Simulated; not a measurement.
# AlCCl (triplet): PBE, BLYP, r2SCAN, B97M-V, PBE0, B3LYP over vertical spin and charge gaps, def2-QZVPP

How well do these functionals follow the top wave-function level for AlCCl (triplet) over vertical spin and charge gaps?

Computed with an electronic-structure code, Gaussian basis. Level: def2-QZVPP, all electrons in the functionals.

The runs, in order: PBE, BLYP, r2SCAN, B97M-V, PBE0, B3LYP, at charge 0, triplet; charge 0, singlet; charge 0, quintet; charge 1, doublet; charge 1, quartet.

2 further runs of the same task are left out: 2 set aside as unsound or not needed.

## 1. The geometry

The geometry is a PBE0/def2-TZVP stationary point (not a proven minimum).

3 atoms, charge 0, spin multiplicity 3.

Atoms are counted from 1 here; the program's logs count them from 0.

Bond lengths: Al1–C2 1.945 Å, C2–Cl3 1.645 Å. Angles: Al1–C2–Cl3 180.0°.

No dispersion term is added; B97M-V holds VV10 nonlocal correlation. B3LYP takes the VWN-RPA correlation.

The geometry shown and the zero of energy belong to the point charge 0, triplet. The yardstick, UCCSD(T), and other wave-function levels (R restricted, U unrestricted, valence and pair active spaces) come from earlier runs.

## 2. PBE, charge 0, triplet

in.yaml

```yaml
crystal:
  periodic: [false, false, false]
  atoms:
    - {symbol: Al, position_ang: [0.000000, 0.000000, 1.845217]}
    - {symbol: C, position_ang: [0.000000, 0.000000, -0.099904]}
    - {symbol: Cl, position_ang: [0.000000, 0.000000, -1.745313]}
basis:
  gaussian: {orbitals: "def2-QZVPP.json"}
magnetization: {spin_polarized: true, initial_magnetization: 2}
hamiltonian: {xc: {name: PBE}}
output: {orbitals: {seedname: orbitals}}
```

The run is started by

```bash
$ dft run in.yaml --threads 1 --pin off --events-out ev --progress --plain --max-ram 2393MiB
```

The log of the run, shortened:

```text
Functional definition: PBE
  name "PBE"
  cite "Perdew, Burke & Ernzerhof, Phys. Rev. Lett. 77, 3865 (1996) doi:10.1103/PhysRevLett.77.3865"
  parent pbe
[...]
843 factors; their error is unknown
[...]
mean field -20144.54184718 eV, -740.2982584230 hartree, gradient 8.0e-5 eV, S^2 2.011989; 5 other end points of the search recorded, 0 dependent functions left out
reference -20144.54188461 eV, -740.2982597984 hartree; 19, 17 occupied and 178, 180 virtual orbitals, 843 factors
Total energy: -20144.54188461 eV, -740.2982597984 hartree
```

Run time: 18 s. Hardware: 1 thread of Arm Neoverse V2, shared host; peak memory 0.4 GiB.

From the report: ⟨S²⟩ of the determinant 2.012 (pure triplet: 2.00).

## 3. PBE, charge 0, singlet

in.yaml: that of step 2 with these lines changed.

```diff
@@ -8,3 +8,3 @@
   gaussian: {orbitals: "def2-QZVPP.json"}
-magnetization: {spin_polarized: true, initial_magnetization: 2}
+magnetization: {spin_polarized: true, initial_magnetization: 0}
 hamiltonian: {xc: {name: PBE}}
```

Launched as before.

The log of the run, shortened:

```text
Functional definition: PBE
  name "PBE"
  cite "Perdew, Burke & Ernzerhof, Phys. Rev. Lett. 77, 3865 (1996) doi:10.1103/PhysRevLett.77.3865"
  parent pbe
[...]
843 factors; their error is unknown
[...]
mean field -20144.28175817 eV, -740.2887003281 hartree, gradient 1.2e-5 eV, S^2 1.005659; 13 other end points of the search recorded, 0 dependent functions left out
reference -20144.28179533 eV, -740.2887016938 hartree; 18, 18 occupied and 179, 179 virtual orbitals, 843 factors
Total energy: -20144.28179533 eV, -740.2887016938 hartree
```

Wall time 56 s (1 thread of Arm Neoverse V2, shared host); peak memory 0.47 GiB.

From the report: ⟨S²⟩ of the determinant 1.006 (pure singlet: 0.00). The determinant is far from a pure spin state, so its energy mixes those of several spin states (harmless only where they are near-degenerate, as at dissociation).

From charge 0, triplet: +25.1 kJ/mol.

## 4. PBE, charge 0, quintet

in.yaml: that of step 3 with these lines changed.

```diff
@@ -8,3 +8,3 @@
   gaussian: {orbitals: "def2-QZVPP.json"}
-magnetization: {spin_polarized: true, initial_magnetization: 0}
+magnetization: {spin_polarized: true, initial_magnetization: 4}
 hamiltonian: {xc: {name: PBE}}
```

Launched as before.

The log of the run, shortened:

```text
Functional definition: PBE
  name "PBE"
  cite "Perdew, Burke & Ernzerhof, Phys. Rev. Lett. 77, 3865 (1996) doi:10.1103/PhysRevLett.77.3865"
  parent pbe
[...]
843 factors; their error is unknown
[...]
mean field -20141.65770625 eV, -740.1922681988 hartree, gradient 1.9e-5 eV, S^2 6.007374; 4 other end points of the search recorded, 0 dependent functions left out
reference -20141.65774885 eV, -740.1922697642 hartree; 20, 16 occupied and 177, 181 virtual orbitals, 843 factors
Total energy: -20141.65774885 eV, -740.1922697642 hartree
```

It took 16 s on 1 thread of Arm Neoverse V2, shared host; peak memory 0.4 GiB.

From the report: ⟨S²⟩ of the determinant 6.007 (pure quintet: 6.00).

From charge 0, triplet: +278.3 kJ/mol.

## 5. PBE, charge 1, doublet

in.yaml: that of step 4 with these lines changed.

```diff
@@ -8,3 +8,4 @@
   gaussian: {orbitals: "def2-QZVPP.json"}
-magnetization: {spin_polarized: true, initial_magnetization: 4}
+total_charge: 1
+magnetization: {spin_polarized: true, initial_magnetization: 1}
 hamiltonian: {xc: {name: PBE}}
```

Launched as before.

The log of the run, shortened:

```text
Functional definition: PBE
  name "PBE"
  cite "Perdew, Burke & Ernzerhof, Phys. Rev. Lett. 77, 3865 (1996) doi:10.1103/PhysRevLett.77.3865"
  parent pbe
[...]
843 factors; their error is unknown
[...]
mean field -20136.13891120 eV, -739.9894562216 hartree, gradient 2.2e-5 eV, S^2 1.358669; 18 other end points of the search recorded, 0 dependent functions left out
reference -20136.13895052 eV, -739.9894576665 hartree; 18, 17 occupied and 179, 180 virtual orbitals, 843 factors
Total energy: -20136.13895052 eV, -739.9894576665 hartree
```

Wall time 70 s (1 thread of Arm Neoverse V2, shared host); peak memory 0.46 GiB.

From the report: ⟨S²⟩ of the determinant 1.359 (pure doublet: 0.75). The determinant is far from a pure spin state, so its energy mixes those of several spin states (harmless only where they are near-degenerate, as at dissociation).

From charge 0, triplet: +810.8 kJ/mol.

## 6. PBE, charge 1, quartet

in.yaml: that of step 5 with these lines changed.

```diff
@@ -9,3 +9,3 @@
 total_charge: 1
-magnetization: {spin_polarized: true, initial_magnetization: 1}
+magnetization: {spin_polarized: true, initial_magnetization: 3}
 hamiltonian: {xc: {name: PBE}}
```

Same command.

The log of the run, shortened:

```text
Functional definition: PBE
  name "PBE"
  cite "Perdew, Burke & Ernzerhof, Phys. Rev. Lett. 77, 3865 (1996) doi:10.1103/PhysRevLett.77.3865"
  parent pbe
[...]
843 factors; their error is unknown
[...]
mean field -20136.16105491 eV, -739.9902699878 hartree, gradient 1.5e-5 eV, S^2 3.756813; 0 other end points of the search recorded, 0 dependent functions left out
reference -20136.16109947 eV, -739.9902716255 hartree; 19, 16 occupied and 178, 181 virtual orbitals, 843 factors
Total energy: -20136.16109947 eV, -739.9902716255 hartree
```

Wall time 5.5 s (1 thread of Arm Neoverse V2, shared host); peak memory 0.25 GiB.

From the report: ⟨S²⟩ of the determinant 3.757 (pure quartet: 3.75).

From charge 0, triplet: +808.6 kJ/mol.

## 7. BLYP, charge 0, triplet

in.yaml: that of step 6 with these lines changed.

```diff
@@ -8,5 +8,3 @@
   gaussian: {orbitals: "def2-QZVPP.json"}
-total_charge: 1
-magnetization: {spin_polarized: true, initial_magnetization: 3}
-hamiltonian: {xc: {name: PBE}}
-output: {orbitals: {seedname: orbitals}}
+magnetization: {spin_polarized: true, initial_magnetization: 2}
+hamiltonian: {xc: {name: BLYP}}
```

Same command.

The log of the run, shortened:

```text
Functional definition: BLYP
  name "BLYP"
  cite "Becke, Phys. Rev. A 38, 3098 (1988) doi:10.1103/PhysRevA.38.3098"
  cite "Lee, Yang & Parr, Phys. Rev. B 37, 785 (1988) doi:10.1103/PhysRevB.37.785"
[...]
843 factors; their error is unknown
[...]
mean field -20154.58230218 eV, -740.6672383384 hartree, gradient 1.9e-5 eV, S^2 2.009452; 4 other end points of the search recorded, 0 dependent functions left out
reference -20154.58257753 eV, -740.6672484573 hartree; 19, 17 occupied and 178, 180 virtual orbitals, 843 factors
Total energy: -20154.58257753 eV, -740.6672484573 hartree
```

It took 18 s on 1 thread of Arm Neoverse V2, shared host; peak memory 0.39 GiB.

From the report: ⟨S²⟩ of the determinant 2.009 (pure triplet: 2.00).

## 8. BLYP, charge 0, singlet

in.yaml: that of step 7 with these lines changed.

```diff
@@ -8,3 +8,3 @@
   gaussian: {orbitals: "def2-QZVPP.json"}
-magnetization: {spin_polarized: true, initial_magnetization: 2}
+magnetization: {spin_polarized: true, initial_magnetization: 0}
 hamiltonian: {xc: {name: BLYP}}
```

Launched as before.

The log of the run, shortened:

```text
Functional definition: BLYP
  name "BLYP"
  cite "Becke, Phys. Rev. A 38, 3098 (1988) doi:10.1103/PhysRevA.38.3098"
  cite "Lee, Yang & Parr, Phys. Rev. B 37, 785 (1988) doi:10.1103/PhysRevB.37.785"
[...]
843 factors; their error is unknown
[...]
mean field -20154.35865025 eV, -740.6590192819 hartree, gradient 4.8e-5 eV, S^2 1.004629; 11 other end points of the search recorded, 0 dependent functions left out
reference -20154.35892572 eV, -740.6590294051 hartree; 18, 18 occupied and 179, 179 virtual orbitals, 843 factors
Total energy: -20154.35892572 eV, -740.6590294051 hartree
```

It took 60 s on 1 thread of Arm Neoverse V2, shared host; peak memory 0.49 GiB.

From the report: ⟨S²⟩ of the determinant 1.005 (pure singlet: 0.00). The determinant is far from a pure spin state, so its energy mixes those of several spin states (harmless only where they are near-degenerate, as at dissociation).

From charge 0, triplet: +21.6 kJ/mol.

## 9. BLYP, charge 0, quintet

in.yaml: that of step 8 with these lines changed.

```diff
@@ -8,3 +8,3 @@
   gaussian: {orbitals: "def2-QZVPP.json"}
-magnetization: {spin_polarized: true, initial_magnetization: 0}
+magnetization: {spin_polarized: true, initial_magnetization: 4}
 hamiltonian: {xc: {name: BLYP}}
```

Same command.

The log of the run, shortened:

```text
Functional definition: BLYP
  name "BLYP"
  cite "Becke, Phys. Rev. A 38, 3098 (1988) doi:10.1103/PhysRevA.38.3098"
  cite "Lee, Yang & Parr, Phys. Rev. B 37, 785 (1988) doi:10.1103/PhysRevB.37.785"
[...]
843 factors; their error is unknown
[...]
mean field -20151.45209954 eV, -740.5522055134 hartree, gradient 6.4e-5 eV, S^2 6.007104; 4 other end points of the search recorded, 0 dependent functions left out
reference -20151.45237263 eV, -740.5522155492 hartree; 20, 16 occupied and 177, 181 virtual orbitals, 843 factors
Total energy: -20151.45237263 eV, -740.5522155492 hartree
```

Run time: 16 s. Hardware: 1 thread of Arm Neoverse V2, shared host; peak memory 0.4 GiB.

From the report: ⟨S²⟩ of the determinant 6.007 (pure quintet: 6.00).

From charge 0, triplet: +302.0 kJ/mol.

## 10. BLYP, charge 1, doublet

in.yaml: that of step 9 with these lines changed.

```diff
@@ -8,3 +8,4 @@
   gaussian: {orbitals: "def2-QZVPP.json"}
-magnetization: {spin_polarized: true, initial_magnetization: 4}
+total_charge: 1
+magnetization: {spin_polarized: true, initial_magnetization: 1}
 hamiltonian: {xc: {name: BLYP}}
```

Same command.

The log of the run, shortened:

```text
Functional definition: BLYP
  name "BLYP"
  cite "Becke, Phys. Rev. A 38, 3098 (1988) doi:10.1103/PhysRevA.38.3098"
  cite "Lee, Yang & Parr, Phys. Rev. B 37, 785 (1988) doi:10.1103/PhysRevB.37.785"
[...]
843 factors; their error is unknown
[...]
mean field -20146.37475853 eV, -740.3656166727 hartree, gradient 1.1e-5 eV, S^2 1.286267; 18 other end points of the search recorded, 0 dependent functions left out
reference -20146.37504865 eV, -740.3656273343 hartree; 18, 17 occupied and 179, 180 virtual orbitals, 843 factors
Total energy: -20146.37504865 eV, -740.3656273343 hartree
```

It took 78 s on 1 thread of Arm Neoverse V2, shared host; peak memory 0.5 GiB.

From the report: ⟨S²⟩ of the determinant 1.286 (pure doublet: 0.75). The determinant is far from a pure spin state, so its energy mixes those of several spin states (harmless only where they are near-degenerate, as at dissociation).

From charge 0, triplet: +791.9 kJ/mol.

## 11. BLYP, charge 1, quartet

in.yaml: that of step 10 with these lines changed.

```diff
@@ -9,3 +9,3 @@
 total_charge: 1
-magnetization: {spin_polarized: true, initial_magnetization: 1}
+magnetization: {spin_polarized: true, initial_magnetization: 3}
 hamiltonian: {xc: {name: BLYP}}
```

The command is unchanged.

The log of the run, shortened:

```text
Functional definition: BLYP
  name "BLYP"
  cite "Becke, Phys. Rev. A 38, 3098 (1988) doi:10.1103/PhysRevA.38.3098"
  cite "Lee, Yang & Parr, Phys. Rev. B 37, 785 (1988) doi:10.1103/PhysRevB.37.785"
[...]
843 factors; their error is unknown
[...]
mean field -20146.22067017 eV, -740.3599540299 hartree, gradient 1.8e-5 eV, S^2 3.756728; 0 other end points of the search recorded, 0 dependent functions left out
reference -20146.22097036 eV, -740.3599650619 hartree; 19, 16 occupied and 178, 181 virtual orbitals, 843 factors
Total energy: -20146.22097036 eV, -740.3599650619 hartree
```

Wall time 6 s (1 thread of Arm Neoverse V2, shared host).

From the report: ⟨S²⟩ of the determinant 3.757 (pure quartet: 3.75).

From charge 0, triplet: +806.8 kJ/mol.

## 12. r2SCAN, charge 0, triplet

in.yaml: that of step 11 with these lines changed.

```diff
@@ -8,4 +8,3 @@
   gaussian: {orbitals: "def2-QZVPP.json"}
-total_charge: 1
-magnetization: {spin_polarized: true, initial_magnetization: 3}
-hamiltonian: {xc: {name: BLYP}}
+magnetization: {spin_polarized: true, initial_magnetization: 2}
+hamiltonian: {xc: {name: r2SCAN}}
```

Same command.

The log of the run, shortened:

```text
Functional definition: r2SCAN
  name "r2SCAN"
  cite "Furness, Kaplan, Ning, Perdew & Sun, J. Phys. Chem. Lett. 11, 8208 (2020) doi:10.1021/acs.jpclett.0c02405"
  cite "Furness, Kaplan, Ning, Perdew & Sun, J. Phys. Chem. Lett. 11, 9248 (2020) doi:10.1021/acs.jpclett.0c03077"
  parent r2scan
[...]
843 factors; their error is unknown
[...]
mean field -20152.34831413 eV, -740.5851407920 hartree, gradient 4.6e-5 eV, S^2 2.024221; 3 other end points of the search recorded, 0 dependent functions left out
reference -20152.34833163 eV, -740.5851414350 hartree; 19, 17 occupied and 178, 180 virtual orbitals, 843 factors
Total energy: -20152.34833163 eV, -740.5851414350 hartree
```

It took 33 s on 1 thread of Arm Neoverse V2, shared host; peak memory 0.44 GiB.

From the report: ⟨S²⟩ of the determinant 2.024 (pure triplet: 2.00).

## 13. r2SCAN, charge 0, singlet

in.yaml: that of step 12 with these lines changed.

```diff
@@ -8,3 +8,3 @@
   gaussian: {orbitals: "def2-QZVPP.json"}
-magnetization: {spin_polarized: true, initial_magnetization: 2}
+magnetization: {spin_polarized: true, initial_magnetization: 0}
 hamiltonian: {xc: {name: r2SCAN}}
```

Launched as before.

The log of the run, shortened:

```text
Functional definition: r2SCAN
  name "r2SCAN"
  cite "Furness, Kaplan, Ning, Perdew & Sun, J. Phys. Chem. Lett. 11, 8208 (2020) doi:10.1021/acs.jpclett.0c02405"
  cite "Furness, Kaplan, Ning, Perdew & Sun, J. Phys. Chem. Lett. 11, 9248 (2020) doi:10.1021/acs.jpclett.0c03077"
  parent r2scan
[...]
843 factors; their error is unknown
[...]
mean field -20152.10296898 eV, -740.5761245240 hartree, gradient 2.2e-5 eV, S^2 1.012306; 9 other end points of the search recorded, 0 dependent functions left out
reference -20152.10298555 eV, -740.5761251329 hartree; 18, 18 occupied and 179, 179 virtual orbitals, 843 factors
Total energy: -20152.10298555 eV, -740.5761251329 hartree
```

Wall time 100 s (1 thread of Arm Neoverse V2, shared host); peak memory 0.52 GiB.

From the report: ⟨S²⟩ of the determinant 1.012 (pure singlet: 0.00). The determinant is far from a pure spin state, so its energy mixes those of several spin states (harmless only where they are near-degenerate, as at dissociation).

From charge 0, triplet: +23.7 kJ/mol.

## 14. r2SCAN, charge 0, quintet

in.yaml: that of step 13 with these lines changed.

```diff
@@ -8,3 +8,3 @@
   gaussian: {orbitals: "def2-QZVPP.json"}
-magnetization: {spin_polarized: true, initial_magnetization: 0}
+magnetization: {spin_polarized: true, initial_magnetization: 4}
 hamiltonian: {xc: {name: r2SCAN}}
```

The command is unchanged.

The log of the run, shortened:

```text
Functional definition: r2SCAN
  name "r2SCAN"
  cite "Furness, Kaplan, Ning, Perdew & Sun, J. Phys. Chem. Lett. 11, 8208 (2020) doi:10.1021/acs.jpclett.0c02405"
  cite "Furness, Kaplan, Ning, Perdew & Sun, J. Phys. Chem. Lett. 11, 9248 (2020) doi:10.1021/acs.jpclett.0c03077"
  parent r2scan
[...]
843 factors; their error is unknown
[...]
mean field -20149.73721195 eV, -740.4891845566 hartree, gradient 5.9e-5 eV, S^2 6.016347; 1 other end points of the search recorded, 0 dependent functions left out
reference -20149.73723247 eV, -740.4891853109 hartree; 20, 16 occupied and 177, 181 virtual orbitals, 843 factors
Total energy: -20149.73723247 eV, -740.4891853109 hartree
```

It took 18 s on 1 thread of Arm Neoverse V2, shared host; peak memory 0.41 GiB.

From the report: ⟨S²⟩ of the determinant 6.016 (pure quintet: 6.00).

From charge 0, triplet: +251.9 kJ/mol.

## 15. r2SCAN, charge 1, doublet

in.yaml: that of step 14 with these lines changed.

```diff
@@ -8,3 +8,4 @@
   gaussian: {orbitals: "def2-QZVPP.json"}
-magnetization: {spin_polarized: true, initial_magnetization: 4}
+total_charge: 1
+magnetization: {spin_polarized: true, initial_magnetization: 1}
 hamiltonian: {xc: {name: r2SCAN}}
```

Same command.

The log of the run, shortened:

```text
Functional definition: r2SCAN
  name "r2SCAN"
  cite "Furness, Kaplan, Ning, Perdew & Sun, J. Phys. Chem. Lett. 11, 8208 (2020) doi:10.1021/acs.jpclett.0c02405"
  cite "Furness, Kaplan, Ning, Perdew & Sun, J. Phys. Chem. Lett. 11, 9248 (2020) doi:10.1021/acs.jpclett.0c03077"
  parent r2scan
[...]
843 factors; their error is unknown
[...]
mean field -20143.84298519 eV, -740.2725757185 hartree, gradient 1.0e-5 eV, S^2 1.479455; 20 other end points of the search recorded, 0 dependent functions left out
reference -20143.84300083 eV, -740.2725762934 hartree; 18, 17 occupied and 179, 180 virtual orbitals, 843 factors
Total energy: -20143.84300083 eV, -740.2725762934 hartree
```

Run time: 2.9 min. Hardware: 1 thread of Arm Neoverse V2, shared host; peak memory 0.58 GiB.

From the report: ⟨S²⟩ of the determinant 1.479 (pure doublet: 0.75). The determinant is far from a pure spin state, so its energy mixes those of several spin states (harmless only where they are near-degenerate, as at dissociation).

From charge 0, triplet: +820.6 kJ/mol.

## 16. r2SCAN, charge 1, quartet

in.yaml: that of step 15 with these lines changed.

```diff
@@ -9,3 +9,3 @@
 total_charge: 1
-magnetization: {spin_polarized: true, initial_magnetization: 1}
+magnetization: {spin_polarized: true, initial_magnetization: 3}
 hamiltonian: {xc: {name: r2SCAN}}
```

Same command.

The log of the run, shortened:

```text
Functional definition: r2SCAN
  name "r2SCAN"
  cite "Furness, Kaplan, Ning, Perdew & Sun, J. Phys. Chem. Lett. 11, 8208 (2020) doi:10.1021/acs.jpclett.0c02405"
  cite "Furness, Kaplan, Ning, Perdew & Sun, J. Phys. Chem. Lett. 11, 9248 (2020) doi:10.1021/acs.jpclett.0c03077"
  parent r2scan
[...]
843 factors; their error is unknown
[...]
mean field -20144.09124968 eV, -740.2816992705 hartree, gradient 4.2e-5 eV, S^2 3.764446; 0 other end points of the search recorded, 0 dependent functions left out
reference -20144.09126495 eV, -740.2816998315 hartree; 19, 16 occupied and 178, 181 virtual orbitals, 843 factors
Total energy: -20144.09126495 eV, -740.2816998315 hartree
```

It took 11 s on 1 thread of Arm Neoverse V2, shared host; peak memory 0.28 GiB.

From the report: ⟨S²⟩ of the determinant 3.764 (pure quartet: 3.75).

From charge 0, triplet: +796.7 kJ/mol.

## 17. B97M-V, charge 0, triplet

in.yaml: that of step 16 with these lines changed.

```diff
@@ -8,4 +8,3 @@
   gaussian: {orbitals: "def2-QZVPP.json"}
-total_charge: 1
-magnetization: {spin_polarized: true, initial_magnetization: 3}
-hamiltonian: {xc: {name: r2SCAN}}
+magnetization: {spin_polarized: true, initial_magnetization: 2}
+hamiltonian: {xc: {name: B97M-V}}
```

Same command.

The log of the run, shortened:

```text
Functional definition: B97M-V
  name "B97M-V"
  cite "Mardirossian & Head-Gordon, J. Chem. Phys. 142, 074111 (2015) doi:10.1063/1.4907719"
  cite "Becke, J. Chem. Phys. 107, 8554 (1997) doi:10.1063/1.475007"
  cite "Vydrov & Van Voorhis, J. Chem. Phys. 133, 244103 (2010) doi:10.1063/1.3521275"
  # Of w^i u^j: cxij and so on, Table III.
[...]
  gx(w, u) = cx00 + cx01*u + cx02*u^2 + (cx10 + cx11*u)*w
[...]
  gos(w, u) = cos00 + cos01*u + cos03*u^3 + cos10*w + cos32*w^3*u^2
[...]
      + integral(e_c_pw_mod_opposite_spin*gos(b97_w_opposite, b97_u_opposite)) + vv10(b, c)
843 factors; their error is unknown
[...]
mean field -20149.66422491 eV, -740.4865023325 hartree, gradient 2.1e-5 eV, S^2 2.015591; 2 other end points of the search recorded, 0 dependent functions left out
reference -20149.66427919 eV, -740.4865043271 hartree; 19, 17 occupied and 178, 180 virtual orbitals, 843 factors
Total energy: -20149.66427919 eV, -740.4865043271 hartree
```

It took 39 s on 1 thread of Arm Neoverse V2, shared host; peak memory 0.5 GiB.

From the report: ⟨S²⟩ of the determinant 2.016 (pure triplet: 2.00).

## 18. B97M-V, charge 0, singlet

in.yaml: that of step 17 with these lines changed.

```diff
@@ -8,3 +8,3 @@
   gaussian: {orbitals: "def2-QZVPP.json"}
-magnetization: {spin_polarized: true, initial_magnetization: 2}
+magnetization: {spin_polarized: true, initial_magnetization: 0}
 hamiltonian: {xc: {name: B97M-V}}
```

Launched as before.

The log of the run, shortened:

```text
Functional definition: B97M-V
  name "B97M-V"
  cite "Mardirossian & Head-Gordon, J. Chem. Phys. 142, 074111 (2015) doi:10.1063/1.4907719"
  cite "Becke, J. Chem. Phys. 107, 8554 (1997) doi:10.1063/1.475007"
  cite "Vydrov & Van Voorhis, J. Chem. Phys. 133, 244103 (2010) doi:10.1063/1.3521275"
  # Of w^i u^j: cxij and so on, Table III.
[...]
  gx(w, u) = cx00 + cx01*u + cx02*u^2 + (cx10 + cx11*u)*w
[...]
  gos(w, u) = cos00 + cos01*u + cos03*u^3 + cos10*w + cos32*w^3*u^2
[...]
      + integral(e_c_pw_mod_opposite_spin*gos(b97_w_opposite, b97_u_opposite)) + vv10(b, c)
843 factors; their error is unknown
[...]
mean field -20149.33856734 eV, -740.4745346376 hartree, gradient 1.7e-5 eV, S^2 1.006983; 12 other end points of the search recorded, 0 dependent functions left out
reference -20149.33862155 eV, -740.4745366296 hartree; 18, 18 occupied and 179, 179 virtual orbitals, 843 factors
Total energy: -20149.33862155 eV, -740.4745366296 hartree
```

It took 2.7 min on 1 thread of Arm Neoverse V2, shared host; peak memory 0.59 GiB.

From the report: ⟨S²⟩ of the determinant 1.007 (pure singlet: 0.00). The determinant is far from a pure spin state, so its energy mixes those of several spin states (harmless only where they are near-degenerate, as at dissociation).

From charge 0, triplet: +31.4 kJ/mol.

[end of part 1 of 2]
